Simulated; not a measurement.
Question: SrO (rock salt, space group No. 225) is relaxed with DFT-LDA with PAW potentials. What lattice parameters of the conventional cell result?

Answer: a = 5.064 Å.

Question: Is it a metal or does it have a gap at this level?

Answer: A gap of 3.12 eV, indirect.

Measured, for comparison: a (Å) 5.160 [room temperature; 300 K; as given in Juan A. Santana, Jaron T. Krogel, Paul R. C. Kent et al., The Journal of Chemical Physics (2016), arXiv:1608.06321] against 5.064. The calculation is for a static lattice.

Space group Fm-3m (rock salt). Symmetry was held in the LDA relaxation; phonons on a q-mesh show no instability. Scalar-relativistic: spin–orbit coupling is off unless named, which matters more the heavier the elements.

Potentials: the later of the program's two PAW sets.
